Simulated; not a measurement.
# AlMgH (singlet): one geometry, many settings at distance Al1–Mg2 = 5.293 Å, part 2 of 2

Gaussian basis; the settings change from run to run.

**9. CCSD(T) on UHF/aug-cc-pVDZ**

The input, in.yaml:

```yaml
crystal:
  periodic: [false, false, false]
  atoms:
    - {symbol: Al, position_ang: [0.000000, -0.551693, 1.993586]}
    - {symbol: Mg, position_ang: [0.000000, -0.447779, -3.298394]}
    - {symbol: H, position_ang: [0.000000, 0.999472, 1.304808]}
basis:
  gaussian: {orbitals: aug-cc-pVDZ}
magnetization: {spin_polarized: true, initial_magnetization: 0}
correlation: {method: ccsd_t, electrons: outside_noble_gas, diis_vectors: 12}
scf: {lower_state_search: full}
```

Started as:

```bash
> dft run in.yaml --threads 1 --pin off --events-out ev --progress --plain --max-ram 2393MiB
```

What it wrote:

```text
Functional definition: HF
  name "HF"
  cite "Fock, Z. Phys. 61, 126 (1930) doi:10.1007/BF01340294"
  parent pbe
  exchange = exact_x
  correlation = 0
619 factors; integrals over basis functions are off by at most 5.4e-4 eV
mean field evaluation 1: about -12028.7606 eV, gradient 4.9e0 eV
mean field evaluation 2: about -12028.7606 eV, gradient 4.9e0 eV
mean field evaluation 4: about -12029.1310 eV, gradient 3.4e-1 eV
mean field evaluation 8: about -12029.1340 eV, gradient 1.1e-4 eV
mean field evaluation 16: about -12029.1404 eV, gradient 3.0e-1 eV
mean field evaluation 32: about -12029.1428 eV, gradient 4.5e-4 eV
mean field evaluation 64: about -12029.1343 eV, gradient 3.3e-3 eV
mean field evaluation 96: about -12029.1216 eV, gradient 4.8e-1 eV
mean field evaluation 128: about -12024.1647 eV, gradient 1.3e0 eV
mean field evaluation 160: about -12023.2771 eV, gradient 4.5e0 eV
mean field evaluation 192: about -12026.1122 eV, gradient 6.8e-3 eV
mean field evaluation 224: about -12025.9811 eV, gradient 1.0e-2 eV
mean field evaluation 256: about -12027.1921 eV, gradient 5.5e-2 eV
mean field evaluation 288: about -12026.1075 eV, gradient 5.1e-4 eV
mean field evaluation 320: about -12027.1996 eV, gradient 4.9e-3 eV
mean field evaluation 352: about -12026.0977 eV, gradient 2.2e0 eV
mean field evaluation 384: about -12026.1075 eV, gradient 5.1e-4 eV
mean field -12029.14338390 eV, -442.0628657121 hartree, gradient 4.2e-9 eV, S^2 0.139221; 16 other end points of the search recorded, 0 dependent functions left out
determinant -12029.14338390 eV, -442.0628657121 hartree, with singles and doubles -12032.14994124 eV, -442.1733546564 hartree
determinant -12027.19959018 eV, -441.9914326105 hartree, with singles and doubles -12029.87772275 eV, -442.0898521670 hartree
determinant -12027.19254892 eV, -441.9911738488 hartree, with singles and doubles -12029.86829042 eV, -442.0895055355 hartree
determinant -12026.11230575 eV, -441.9514756446 hartree, with singles and doubles -12029.42337272 eV, -442.0731551116 hartree
determinant -12026.10753517 eV, -441.9513003291 hartree, with singles and doubles -12029.40982049 eV, -442.0726570761 hartree
determinant -12025.98084846 eV, -441.9466446783 hartree, with singles and doubles -12029.40359260 eV, -442.0724282055 hartree
determinant -12025.97161395 eV, -441.9463053163 hartree, with singles and doubles -12029.39560870 eV, -442.0721348025 hartree
determinant -12029.13402498 eV, -442.0625217781 hartree, with singles and doubles -12032.15848660 eV, -442.1736686927 hartree
determinant -12029.14338390 eV, -442.0628657121 hartree, with singles and doubles -12032.12818047 eV, -442.1725549630 hartree
determinant -12029.13402498 eV, -442.0625217781 hartree, with singles and doubles -12032.12939280 eV, -442.1725995152 hartree
10 core orbitals not correlated: weight in the atoms' cores, before any rotation towards them, 1.000 or more for the frozen orbitals, at most 0.000 for the correlated occupied ones
reference -12029.13402498 eV, -442.0625217781 hartree; 3, 3 occupied and 50, 50 virtual orbitals, 619 factors
second order -2.08486601 eV of doubles, -0.00000000 eV of singles
cycle   1  -2.99536644 eV  change    1.4e-6 eV  update   2.2e-6
perturbative correction -0.03545935 eV, -0.0013031072 hartree
Total energy: -12032.16485077 eV, -442.1739025716 hartree
```

Wall time 11 s (1 thread of Intel Xeon Platinum 8488C, shared host).

From the report: ⟨S²⟩ of the determinant 0.000 (pure singlet: 0.00); correlation -3.0308 eV; T1 0.014; largest double amplitude 0.08.

**10. BCCD on RHF/6-31G***

The input, in.yaml:

```yaml
crystal:
  periodic: [false, false, false]
  atoms:
    - {symbol: Al, position_ang: [0.000000, -0.551693, 1.993586]}
    - {symbol: Mg, position_ang: [0.000000, -0.447779, -3.298394]}
    - {symbol: H, position_ang: [0.000000, 0.999472, 1.304808]}
basis:
  gaussian: {orbitals: "6-31G*"}
magnetization: {spin_polarized: false}
correlation: {method: bccd, electrons: all}
scf: {omitted_lower_state_checks: [cluster_reference]}
```

The command is unchanged.

What it wrote:

```text
Functional definition: HF
  name "HF"
  cite "Fock, Z. Phys. 61, 126 (1930) doi:10.1007/BF01340294"
  parent pbe
  exchange = exact_x
  correlation = 0
these checks for a lower state are left out or cut short: cluster_reference
334 factors; integrals over basis functions are off by at most 6.9e-4 eV
mean field evaluation 1: about -12028.0587 eV, gradient 6.2e0 eV
mean field evaluation 2: about -12028.0602 eV, gradient 6.2e0 eV
mean field evaluation 4: about -12028.3363 eV, gradient 3.5e-1 eV
mean field evaluation 8: about -12028.3376 eV, gradient 1.9e-4 eV
mean field evaluation 16: about -12028.3376 eV, gradient 3.4e-3 eV
mean field -12028.33757965 eV, -442.0332529520 hartree, gradient 1.2e-6 eV, S^2 0.000000; 1 other end points of the search recorded, 0 dependent functions left out; unrestricted orbitals would lower it
reference -12028.33757965 eV, -442.0332529520 hartree; 13, 13 occupied and 27, 27 virtual orbitals, 334 factors
second order -2.17425579 eV of doubles, -0.00000000 eV of singles
cycle   1  -2.67307702 eV  change   -5.0e-1 eV  update   8.9e-2
cycle   2  -2.98768050 eV  change   -3.1e-1 eV  update   4.2e-2
cycle   3  -2.99534508 eV  change   -7.7e-3 eV  update   7.9e-3
cycle   4  -2.99989918 eV  change   -4.6e-3 eV  update   1.8e-3
cycle   5  -2.99954045 eV  change    3.6e-4 eV  update   5.2e-4
cycle   6  -2.99921794 eV  change    3.2e-4 eV  update   2.1e-4
cycle   7  -2.99919598 eV  change    2.2e-5 eV  update   8.5e-5
cycle   8  -2.99925528 eV  change   -5.9e-5 eV  update   2.4e-5
cycle   9  -2.99924797 eV  change    7.3e-6 eV  update   7.5e-6
Total energy: -12031.33682762 eV, -442.1434732819 hartree
Checks for a lower state left out: cluster_reference
```

It took 0.57 s on 1 thread of Intel Xeon Platinum 8488C, shared host.

From the report: correlation -2.9992 eV; largest double amplitude 0.11.

**11. The runs in one table**

 † marks a result that the program doubts.

| level | correlated | functions | energy (eV) | time |
| --- | --- | --- | --- | --- |
| MP2 on UHF/6-31G | outside noble gas | 28 | -12029.3347 | 0.88 s |
| CCSD(T) on RHF/def2-SVPD | outside noble gas | 53 | -12027.9278 | 1.1 s |
| NEVPT2(12,7)/6-31G (mean of several states, relativity set) † | valence | 28 | -12044.9961 | 1.1 s |
| CCSD/aug-cc-pVDZ (on PBE0 orbitals) | outside noble gas | 63 | -12032.0703 | 3.1 s |
| CCSDT(Q)/B on RHF/def2-mTZVP | outside noble gas | 39 | -12031.3020 | 5.5 s |
| CCSDTQ on UHF/STO-3G | outside noble gas | 19 | -11879.9652 | 4.2 s |
| NEVPT4(SD)(2,2)/def2-SVP † | outside noble gas | 41 | -12027.6009 | 1.2 s |
| CCSD(T) on UHF/aug-cc-pVDZ | outside noble gas | 63 | -12032.1649 | 11 s |
| BCCD on RHF/6-31G* | all | 40 | -12031.3368 | 0.57 s |

**12. Outcome**

What follows sums up all 2 parts.

| quantity | value |
| --- | --- |
| runs | 9 |
| quickest | BCCD on RHF/6-31G*, 0.57 s |
| slowest | CCSD(T) on UHF/aug-cc-pVDZ, 11 s |

Total energies in different bases, with other cores or another treatment of relativity can't be set against each other. CCSD(T) on UHF/aug-cc-pVDZ took 18 times as long as BCCD on RHF/6-31G*; the jobs differ in more than the method.
